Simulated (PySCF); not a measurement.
# CCl₃F: core binding energies at several levels of theory, part 2 of 4

PySCF 2.14.0. Atoms count from 0. Earlier steps stand in the parts before.

### Step 7. Core holes by ΔSCF: PBE, X2C

Job settings and geometry (Å):

```
{"job": {"kind": "xps", "xc": "PBE"}, "charge": 0, "multiplicity": 1}
F      0.132129     0.655705    -1.233961
C      0.013648     0.027713    -0.071598
Cl     1.222264     0.672586     1.043688
Cl    -1.613070     0.307878     0.558031
Cl     0.279958    -1.699699    -0.332733
```

Level: delta-SCF UKS PBE, pcX-2 on the ionised atom, pcseg-1 elsewhere, spin-free X2C.

The log of the run:

```text
ground state, core basis on atom 0 (F), 113 functions
  cycle   1  E = -1521.58932278  |g| = 7.37e-01
  cycle   2  E = -1521.07625337  |g| = 1.80e+00
  cycle   3  E = -1521.69850234  |g| = 8.78e-02
  cycle   4  E = -1521.69926729  |g| = 6.55e-02
  cycle   5  E = -1521.70012612  |g| = 2.41e-02
  cycle   6  E = -1521.70023788  |g| = 1.76e-03
  cycle   7  E = -1521.70024105  |g| = 3.27e-04
  E(ground) = -1521.70092243 Eh
hole in F 1s of atom 0
  cycle   1  E = -1495.31104757  |g| = 2.62e+00
  cycle   2  E = -1494.30883154  |g| = 2.71e+00
  cycle   3  E = -1495.69389292  |g| = 1.00e+00
  cycle   4  E = -1495.94434771  |g| = 7.93e-01
  cycle   5  E = -1496.22436566  |g| = 6.82e-02
  cycle   6  E = -1496.22575995  |g| = 3.47e-02
  cycle   7  E = -1496.22641123  |g| = 4.29e-03
  cycle   8  E = -1496.22642049  |g| = 8.17e-04
  cycle   9  E = -1496.22642062  |g| = 1.55e-04
  E(ion) = -1496.22702502 Eh   <S^2> = 0.7548   hole on atom = 1.000   binding energy = 693.180 eV
ground state, core basis on atom 1 (C), 113 functions
  cycle   1  E = -1521.65901176  |g| = 1.21e-01
  cycle   2  E = -1521.65321053  |g| = 2.05e-01
  cycle   3  E = -1521.66046516  |g| = 2.83e-02
  cycle   4  E = -1521.66054165  |g| = 1.92e-02
  cycle   5  E = -1521.66062645  |g| = 1.12e-03
  cycle   6  E = -1521.66062958  |g| = 1.77e-04
  E(ground) = -1521.66117530 Eh
hole in C 1s of atom 1
  cycle   1  E = -1510.18621495  |g| = 1.54e+00
  cycle   2  E = -1505.31735473  |g| = 3.53e+00
  cycle   3  E = -1510.30838309  |g| = 1.03e+00
  cycle   4  E = -1510.57084927  |g| = 7.34e-01
  cycle   5  E = -1510.74543241  |g| = 1.70e-01
  cycle   6  E = -1510.75719360  |g| = 5.15e-02
  cycle   7  E = -1510.75840270  |g| = 7.62e-03
  cycle   8  E = -1510.75843082  |g| = 1.89e-03
  cycle   9  E = -1510.75843284  |g| = 3.96e-04
  E(ion) = -1510.75887893 Eh   <S^2> = 0.7689   hole on atom = 1.000   binding energy = 296.667 eV
ground state, core basis on atom 2 (Cl), 124 functions
  cycle   1  E = -1521.83722002  |g| = 4.15e-01
  cycle   2  E = -1521.83681227  |g| = 7.85e-02
  cycle   3  E = -1521.83472933  |g| = 1.22e-01
  cycle   4  E = -1521.83759121  |g| = 2.36e-02
  cycle   5  E = -1521.83769802  |g| = 5.85e-03
  cycle   6  E = -1521.83770728  |g| = 1.65e-03
  cycle   7  E = -1521.83770729  |g| = 3.00e-04
  E(ground) = -1521.83824778 Eh
hole in Cl 1s of atom 2
  cycle   1  E = -1416.75724680  |g| = 5.56e+00
  cycle   2  E = -1415.76112295  |g| = 2.74e+00
  cycle   3  E = -1415.42822817  |g| = 2.06e+00
  cycle   4  E = -1417.98561588  |g| = 2.26e-01
  cycle   5  E = -1417.96411279  |g| = 3.26e-01
  cycle   6  E = -1418.00966440  |g| = 7.38e-02
  cycle   7  E = -1418.01239238  |g| = 1.05e-02
  cycle   8  E = -1418.01244667  |g| = 3.99e-03
  cycle   9  E = -1418.01245128  |g| = 2.05e-03
  cycle  10  E = -1418.01245170  |g| = 3.93e-04
  E(ion) = -1418.01312240 Eh   <S^2> = 0.7511   hole on atom = 1.000   binding energy = 2825.226 eV
hole in Cl 2p of atom 2
  cycle   1  E = -1513.77312140  |g| = 1.67e+00
  cycle   2  E = -1512.36868417  |g| = 1.90e+00
  cycle   3  E = -1513.73152278  |g| = 9.11e-01
  cycle   4  E = -1514.20110121  |g| = 2.64e-01
  cycle   5  E = -1514.22358656  |g| = 1.66e-01
  cycle   6  E = -1514.23658075  |g| = 2.83e-02
  cycle   7  E = -1514.23685643  |g| = 1.54e-02
  cycle   8  E = -1514.23694524  |g| = 4.40e-03
  cycle   9  E = -1514.23695231  |g| = 9.17e-04
  cycle  10  E = -1514.23695026  |g| = 1.74e-04
  E(ion) = -1514.23757255 Eh   <S^2> = 0.7523   hole on atom = 1.001   binding energy = 206.825 eV
  2p3/2 = 206.053 eV   2p1/2 = 207.729 eV
```

It took 4.6 s on 1 thread of Intel Xeon 6975P-C, shared host; peak memory 0.48 GiB.

Binding energies by hole, beside the orbital energy of the ground state; the difference holds orbital relaxation and, for a density functional, its self-interaction error:

```csv
hole,stands for,environment,ΔSCF (eV; 2p as the shell's mean),−ε (eV),⟨S²⟩,measured (eV)
F1s on F0,F0,fluorine on an sp3 carbon,693.18,662.4,0.755,–
C1s on C1,C1,fully substituted sp3 carbon bonded to 3 Cl and F,296.67,276.4,0.769,–
Cl1s on Cl2,"Cl2, Cl3, Cl4",chlorine bonded to C,2825.23,2749.5,0.751,2829.30
Cl2p on Cl2,"Cl2, Cl3, Cl4",chlorine bonded to C,206.61,191.2,0.752,–
```

Measured: gas; Cunha, Hait, Kang, Mao, Head-Gordon, J. Phys. Chem. Lett. 2022, 13, 3438 (arXiv:2111.08405).

Each hole run stands for the others of its class of like atoms.

With the spin-orbit splitting: Cl2 2p3/2 206.05, 2p1/2 207.73 eV. The table gives each 2p level as the mean over the whole 2p shell (two parts 2p3/2, one part 2p1/2), which differs a little from the single hole in the log.

### Step 8. Core-electron binding energies: TPSS, X2C

Settings changed since step 7:

```diff
@@ -1,2 +1,2 @@
-{"job": {"kind": "xps", "xc": "PBE"}, "charge": 0, "multiplicity": 1}
+{"job": {"kind": "xps", "xc": "TPSS"}, "charge": 0, "multiplicity": 1}
 F      0.132129     0.655705    -1.233961
```

With the program's defaults for keys left out, this is: delta-SCF UKS TPSS, pcX-2 on the ionised atom, pcseg-1 elsewhere, spin-free X2C.

The log of the run:

```text
ground state, core basis on atom 0 (F), 113 functions
  cycle   1  E = -1522.33869250  |g| = 7.58e-01
  cycle   2  E = -1521.85636453  |g| = 1.76e+00
  cycle   3  E = -1522.45339168  |g| = 8.43e-02
  cycle   4  E = -1522.45412003  |g| = 6.35e-02
  cycle   5  E = -1522.45492026  |g| = 2.27e-02
  cycle   6  E = -1522.45502067  |g| = 1.52e-03
  cycle   7  E = -1522.45502206  |g| = 3.11e-04
  E(ground) = -1522.45756592 Eh
hole in F 1s of atom 0
  cycle   1  E = -1496.03060016  |g| = 2.61e+00
  cycle   2  E = -1495.18891304  |g| = 2.62e+00
  cycle   3  E = -1496.48126879  |g| = 9.36e-01
  cycle   4  E = -1496.69118245  |g| = 7.47e-01
  cycle   5  E = -1496.94276650  |g| = 5.74e-02
  cycle   6  E = -1496.94375759  |g| = 2.84e-02
  cycle   7  E = -1496.94419791  |g| = 3.17e-03
  cycle   8  E = -1496.94420306  |g| = 5.30e-04
  cycle   9  E = -1496.94420065  |g| = 1.24e-04
  E(ion) = -1496.94663317 Eh   <S^2> = 0.7551   hole on atom = 1.000   binding energy = 694.188 eV
ground state, core basis on atom 1 (C), 113 functions
  cycle   1  E = -1522.41446523  |g| = 4.44e-01
  cycle   2  E = -1522.40899065  |g| = 2.03e-01
  cycle   3  E = -1522.40035492  |g| = 2.99e-01
  cycle   4  E = -1522.41613453  |g| = 1.69e-02
  cycle   5  E = -1522.41619568  |g| = 4.27e-03
  cycle   6  E = -1522.41619992  |g| = 7.45e-04
  cycle   7  E = -1522.41620259  |g| = 1.41e-04
  E(ground) = -1522.41866020 Eh
hole in C 1s of atom 1
  cycle   1  E = -1510.90652496  |g| = 1.53e+00
  cycle   2  E = -1507.07037521  |g| = 3.31e+00
  cycle   3  E = -1511.25420092  |g| = 7.11e-01
  cycle   4  E = -1511.32658584  |g| = 6.54e-01
  cycle   5  E = -1511.47821871  |g| = 1.42e-01
  cycle   6  E = -1511.48635602  |g| = 2.79e-02
  cycle   7  E = -1511.48667817  |g| = 5.48e-03
  cycle   8  E = -1511.48669577  |g| = 1.51e-03
  cycle   9  E = -1511.48669671  |g| = 5.47e-04
  cycle  10  E = -1511.48669870  |g| = 2.35e-04
  E(ion) = -1511.48899848 Eh   <S^2> = 0.7718   hole on atom = 1.000   binding energy = 297.411 eV
ground state, core basis on atom 2 (Cl), 124 functions
  cycle   1  E = -1522.59034815  |g| = 2.29e+00
  cycle   2  E = -1522.59025520  |g| = 6.41e-02
  cycle   3  E = -1522.58894191  |g| = 9.55e-02
  cycle   4  E = -1522.59064868  |g| = 2.11e-02
  cycle   5  E = -1522.59073612  |g| = 4.56e-03
  cycle   6  E = -1522.59074400  |g| = 1.32e-03
  cycle   7  E = -1522.59074390  |g| = 2.40e-04
  E(ground) = -1522.59255346 Eh
hole in Cl 1s of atom 2
  cycle   1  E = -1417.41195628  |g| = 5.54e+00
  cycle   2  E = -1416.53425342  |g| = 2.63e+00
  cycle   3  E = -1416.64990277  |g| = 1.84e+00
  cycle   4  E = -1418.65026439  |g| = 1.70e-01
  cycle   5  E = -1418.65876869  |g| = 1.22e-01
  cycle   6  E = -1418.66375702  |g| = 6.31e-02
  cycle   7  E = -1418.66513085  |g| = 1.24e-02
  cycle   8  E = -1418.66518907  |g| = 3.17e-03
  cycle   9  E = -1418.66519308  |g| = 1.46e-03
  cycle  10  E = -1418.66519401  |g| = 2.81e-04
  E(ion) = -1418.66713807 Eh   <S^2> = 0.7511   hole on atom = 1.000   binding energy = 2827.955 eV
hole in Cl 2p of atom 2
  cycle   1  E = -1514.52656482  |g| = 1.66e+00
  cycle   2  E = -1513.20930812  |g| = 1.82e+00
  cycle   3  E = -1514.50176249  |g| = 8.92e-01
  cycle   4  E = -1514.95838192  |g| = 2.45e-01
  cycle   5  E = -1514.97841677  |g| = 1.58e-01
  cycle   6  E = -1514.99009571  |g| = 2.63e-02
  cycle   7  E = -1514.99031489  |g| = 1.54e-02
  cycle   8  E = -1514.99040443  |g| = 4.03e-03
  cycle   9  E = -1514.99040754  |g| = 8.24e-04
  cycle  10  E = -1514.99040983  |g| = 1.51e-04
  E(ion) = -1514.99231246 Eh   <S^2> = 0.7526   hole on atom = 1.001   binding energy = 206.813 eV
  2p3/2 = 206.045 eV   2p1/2 = 207.717 eV
```

It took 6.7 s on 1 thread of Intel Xeon 6975P-C, shared host; peak memory 0.48 GiB.

The holes in one table. −ε is the ground-state orbital energy:

```csv
hole,stands for,environment,ΔSCF (eV; 2p as the shell's mean),−ε (eV),⟨S²⟩,measured (eV)
F1s on F0,F0,fluorine on an sp3 carbon,694.19,666.5,0.755,–
C1s on C1,C1,fully substituted sp3 carbon bonded to 3 Cl and F,297.41,279.2,0.772,–
Cl1s on Cl2,"Cl2, Cl3, Cl4",chlorine bonded to C,2827.95,2758.4,0.751,2829.30
Cl2p on Cl2,"Cl2, Cl3, Cl4",chlorine bonded to C,206.60,191.9,0.753,–
```

Measured: gas; Cunha, Hait, Kang, Mao, Head-Gordon, J. Phys. Chem. Lett. 2022, 13, 3438 (arXiv:2111.08405).

Each hole run stands for the others of its class of like atoms.

With the spin-orbit splitting: Cl2 2p3/2 206.05, 2p1/2 207.72 eV. The table gives each 2p level as the mean over the whole 2p shell (two parts 2p3/2, one part 2p1/2), which differs a little from the single hole in the log.

### Step 9. X-ray photoelectron lines: HF, X2C

Settings changed since step 8:

```diff
@@ -1,2 +1,2 @@
-{"job": {"kind": "xps", "xc": "TPSS"}, "charge": 0, "multiplicity": 1}
+{"job": {"kind": "xps", "xc": "HF"}, "charge": 0, "multiplicity": 1}
 F      0.132129     0.655705    -1.233961
```

Method: delta-SCF UKS HF, pcX-2 on the ionised atom, pcseg-1 elsewhere, spin-free X2C.

The log of the run:

```text
ground state, core basis on atom 0 (F), 113 functions
  cycle   1  E = -1519.32992926  |g| = 9.72e-01
  cycle   2  E = -1519.41724219  |g| = 8.63e-01
  cycle   3  E = -1519.57067864  |g| = 5.27e-02
  cycle   4  E = -1519.57242432  |g| = 1.14e-02
  cycle   5  E = -1519.57251960  |g| = 2.16e-03
  cycle   6  E = -1519.57252284  |g| = 5.42e-04
  cycle   7  E = -1519.57252299  |g| = 1.12e-04
  E(ground) = -1519.57252299 Eh
hole in F 1s of atom 0
  cycle   1  E = -1493.17856748  |g| = 2.56e+00
  cycle   2  E = -1493.82516606  |g| = 1.20e+00
  cycle   3  E = -1494.07398881  |g| = 1.04e-01
  cycle   4  E = -1494.07703387  |g| = 4.28e-02
  cycle   5  E = -1494.07787515  |g| = 1.34e-02
  cycle   6  E = -1494.07802090  |g| = 4.06e-03
  cycle   7  E = -1494.07803735  |g| = 1.25e-03
  cycle   8  E = -1494.07803961  |g| = 5.85e-04
  cycle   9  E = -1494.07804042  |g| = 2.95e-04
  E(ion) = -1494.07804042 Eh   <S^2> = 0.7620   hole on atom = 1.000   binding energy = 693.740 eV
ground state, core basis on atom 1 (C), 113 functions
  cycle   1  E = -1519.53493329  |g| = 7.35e-02
  cycle   2  E = -1519.53551408  |g| = 4.50e-02
  cycle   3  E = -1519.53584256  |g| = 5.16e-03
  cycle   4  E = -1519.53584952  |g| = 1.54e-03
  cycle   5  E = -1519.53585021  |g| = 5.53e-04
  cycle   6  E = -1519.53585035  |g| = 1.04e-04
  E(ground) = -1519.53585035 Eh
hole in C 1s of atom 1
  cycle   1  E = -1507.99566807  |g| = 1.50e+00
  cycle   2  E = -1508.03864166  |g| = 1.26e+00
  cycle   3  E = -1508.55950914  |g| = 1.98e-01
  cycle   4  E = -1508.57802508  |g| = 4.70e-02
  cycle   5  E = -1508.58006189  |g| = 2.68e-02
  cycle   6  E = -1508.58125673  |g| = 2.01e-02
  cycle   7  E = -1508.58287622  |g| = 1.24e-02
  cycle   8  E = -1508.58376398  |g| = 3.48e-03
  cycle   9  E = -1508.58380978  |g| = 9.03e-04
  cycle  10  E = -1508.58381150  |g| = 4.47e-04
  E(ion) = -1508.58381150 Eh   <S^2> = 0.9107   hole on atom = 1.000   binding energy = 298.020 eV
ground state, core basis on atom 2 (Cl), 124 functions
  cycle   1  E = -1519.70192936  |g| = 1.18e-01
  cycle   2  E = -1519.70221895  |g| = 1.48e-02
  cycle   3  E = -1519.70224202  |g| = 7.46e-03
  cycle   4  E = -1519.70225373  |g| = 1.75e-03
  cycle   5  E = -1519.70225470  |g| = 5.19e-04
  cycle   6  E = -1519.70225486  |g| = 1.61e-04
  E(ground) = -1519.70225486 Eh
hole in Cl 1s of atom 2
  cycle   1  E = -1414.44613788  |g| = 5.42e+00
  cycle   2  E = -1415.53495378  |g| = 1.15e+00
  cycle   3  E = -1415.65888101  |g| = 1.20e-01
  cycle   4  E = -1415.66228774  |g| = 2.78e-02
  cycle   5  E = -1415.66258450  |g| = 9.09e-03
  cycle   6  E = -1415.66263879  |g| = 3.32e-03
  cycle   7  E = -1415.66265370  |g| = 1.25e-03
  cycle   8  E = -1415.66265628  |g| = 6.55e-04
  cycle   9  E = -1415.66265699  |g| = 3.48e-04
  E(ion) = -1415.66265699 Eh   <S^2> = 0.7531   hole on atom = 1.000   binding energy = 2831.062 eV
hole in Cl 2p of atom 2
  cycle   1  E = -1511.62778505  |g| = 1.63e+00
  cycle   2  E = -1512.02328167  |g| = 5.65e-01
  cycle   3  E = -1512.07609322  |g| = 4.22e-02
  cycle   4  E = -1512.07709427  |g| = 2.39e-02
  cycle   5  E = -1512.07742527  |g| = 1.00e-02
  cycle   6  E = -1512.07757875  |g| = 4.93e-03
  cycle   7  E = -1512.07762833  |g| = 2.22e-03
  cycle   8  E = -1512.07763992  |g| = 1.12e-03
  cycle   9  E = -1512.07764276  |g| = 4.31e-04
  E(ion) = -1512.07764276 Eh   <S^2> = 0.7668   hole on atom = 1.001   binding energy = 207.476 eV
  2p3/2 = 206.908 eV   2p1/2 = 208.514 eV
```

Run time: 7.3 s. Hardware: 1 thread of Intel Xeon 6975P-C, shared host; peak memory 0.48 GiB.

The holes in one table. −ε is the ground-state orbital energy:

```csv
hole,stands for,environment,ΔSCF (eV; 2p as the shell's mean),−ε (eV),⟨S²⟩,measured (eV)
F1s on F0,F0,fluorine on an sp3 carbon,693.74,718.2,0.762,–
C1s on C1,C1,fully substituted sp3 carbon bonded to 3 Cl and F,298.02 (doubtful),314.0,0.911,–
Cl1s on Cl2,"Cl2, Cl3, Cl4",chlorine bonded to C,2831.06,2864.2,0.753,2829.30
Cl2p on Cl2,"Cl2, Cl3, Cl4",chlorine bonded to C,207.44,219.7,0.767,–
```

Measured: gas; Cunha, Hait, Kang, Mao, Head-Gordon, J. Phys. Chem. Lett. 2022, 13, 3438 (arXiv:2111.08405).

Each hole run stands for the others of its class of like atoms.

Doubtful: the ion did not converge, its hole moved, or its ⟨S²⟩ is well above 0.75.

With the spin-orbit splitting: Cl2 2p3/2 206.91, 2p1/2 208.51 eV. The table gives each 2p level as the mean over the whole 2p shell (two parts 2p3/2, one part 2p1/2), which differs a little from the single hole in the log.

### Step 10. Core-electron binding energies: CAM-B3LYP, X2C

Settings changed since step 9:

```diff
@@ -1,2 +1,2 @@
-{"job": {"kind": "xps", "xc": "HF"}, "charge": 0, "multiplicity": 1}
+{"job": {"kind": "xps", "xc": "CAM-B3LYP"}, "charge": 0, "multiplicity": 1}
 F      0.132129     0.655705    -1.233961
```

Level: delta-SCF UKS CAM-B3LYP, pcX-2 on the ionised atom, pcseg-1 elsewhere, spin-free X2C.

The log of the run:

```text
ground state, core basis on atom 0 (F), 113 functions
  cycle   1  E = -1522.18414594  |g| = 9.45e-01
  cycle   2  E = -1521.93389965  |g| = 1.53e+00
  cycle   3  E = -1522.38998602  |g| = 4.38e-02
  cycle   4  E = -1522.39039335  |g| = 1.15e-02
  cycle   5  E = -1522.39042567  |g| = 3.59e-03
  cycle   6  E = -1522.39043247  |g| = 1.77e-03
  cycle   7  E = -1522.39043254  |g| = 2.88e-04
  E(ground) = -1522.39041955 Eh
hole in F 1s of atom 0
  cycle   1  E = -1495.97128984  |g| = 2.60e+00
  cycle   2  E = -1496.03849009  |g| = 2.02e+00
  cycle   3  E = -1496.82606227  |g| = 3.53e-01
  cycle   4  E = -1496.84492379  |g| = 2.62e-01
  cycle   5  E = -1496.87617737  |g| = 1.61e-02
  cycle   6  E = -1496.87631028  |g| = 4.60e-03
  cycle   7  E = -1496.87632365  |g| = 8.36e-04
  cycle   8  E = -1496.87632381  |g| = 1.73e-04
  E(ion) = -1496.87630639 Eh   <S^2> = 0.7551   hole on atom = 1.000   binding energy = 694.274 eV
ground state, core basis on atom 1 (C), 113 functions
  cycle   1  E = -1522.34948348  |g| = 7.96e-02
  cycle   2  E = -1522.34891941  |g| = 8.97e-02
  cycle   3  E = -1522.35024273  |g| = 9.73e-03
  cycle   4  E = -1522.35026052  |g| = 2.65e-03
  cycle   5  E = -1522.35026082  |g| = 2.37e-04
  E(ground) = -1522.35017641 Eh
hole in C 1s of atom 1
  cycle   1  E = -1510.83090807  |g| = 1.52e+00
  cycle   2  E = -1509.72491877  |g| = 2.23e+00
  cycle   3  E = -1511.36185147  |g| = 3.21e-01
  cycle   4  E = -1511.40245762  |g| = 8.98e-02
  cycle   5  E = -1511.40583721  |g| = 1.64e-02
  cycle   6  E = -1511.40596842  |g| = 7.98e-03
  cycle   7  E = -1511.40603085  |g| = 3.41e-03
  cycle   8  E = -1511.40606202  |g| = 1.29e-03
  cycle   9  E = -1511.40606343  |g| = 4.25e-04
  E(ion) = -1511.40595440 Eh   <S^2> = 0.7732   hole on atom = 1.000   binding energy = 297.807 eV
ground state, core basis on atom 2 (Cl), 124 functions
  cycle   1  E = -1522.52607337  |g| = 2.84e-01
  cycle   2  E = -1522.52625081  |g| = 4.71e-02
  cycle   3  E = -1522.52624442  |g| = 3.48e-02
  cycle   4  E = -1522.52644205  |g| = 9.19e-03
  cycle   5  E = -1522.52645445  |g| = 8.92e-04
  cycle   6  E = -1522.52645774  |g| = 9.27e-05
  E(ground) = -1522.52651253 Eh
hole in Cl 1s of atom 2
  cycle   1  E = -1417.35268135  |g| = 5.52e+00
  cycle   2  E = -1418.09784115  |g| = 1.96e+00
  cycle   3  E = -1418.51744252  |g| = 4.79e-01
  cycle   4  E = -1418.58145956  |g| = 1.96e-01
  cycle   5  E = -1418.59532208  |g| = 6.01e-02
  cycle   6  E = -1418.59663633  |g| = 5.48e-03
  cycle   7  E = -1418.59666018  |g| = 1.87e-03
  cycle   8  E = -1418.59666372  |g| = 6.30e-04
  cycle   9  E = -1418.59666428  |g| = 3.92e-04
  E(ion) = -1418.59682629 Eh   <S^2> = 0.7513   hole on atom = 1.000   binding energy = 2828.071 eV
hole in Cl 2p of atom 2
  cycle   1  E = -1514.44151866  |g| = 1.66e+00
  cycle   2  E = -1514.64785308  |g| = 1.06e+00
  cycle   3  E = -1514.88876069  |g| = 1.61e-01
  cycle   4  E = -1514.89575418  |g| = 1.03e-01
  cycle   5  E = -1514.89969907  |g| = 1.78e-02
  cycle   6  E = -1514.89984733  |g| = 2.09e-03
  cycle   7  E = -1514.89985266  |g| = 8.77e-04
  cycle   8  E = -1514.89985372  |g| = 2.50e-04
  E(ion) = -1514.89998020 Eh   <S^2> = 0.7534   hole on atom = 1.001   binding energy = 207.529 eV
  2p3/2 = 206.793 eV   2p1/2 = 208.454 eV
```

It took 13 s on 1 thread of Intel Xeon 6975P-C, shared host; peak memory 0.54 GiB.

Binding energies by hole, beside the orbital energy of the ground state; the difference holds orbital relaxation and, for a density functional, its self-interaction error:

```csv
hole,stands for,environment,ΔSCF (eV; 2p as the shell's mean),−ε (eV),⟨S²⟩,measured (eV)
F1s on F0,F0,fluorine on an sp3 carbon,694.27,676.0,0.755,–
C1s on C1,C1,fully substituted sp3 carbon bonded to 3 Cl and F,297.81,286.6,0.773,–
Cl1s on Cl2,"Cl2, Cl3, Cl4",chlorine bonded to C,2828.07,2775.1,0.751,2829.30
Cl2p on Cl2,"Cl2, Cl3, Cl4",chlorine bonded to C,207.35,199.3,0.753,–
```

Measured: gas; Cunha, Hait, Kang, Mao, Head-Gordon, J. Phys. Chem. Lett. 2022, 13, 3438 (arXiv:2111.08405).

Each hole run stands for the others of its class of like atoms.

With the spin-orbit splitting: Cl2 2p3/2 206.79, 2p1/2 208.45 eV. The table gives each 2p level as the mean over the whole 2p shell (two parts 2p3/2, one part 2p1/2), which differs a little from the single hole in the log.

[end of part 2 of 4]
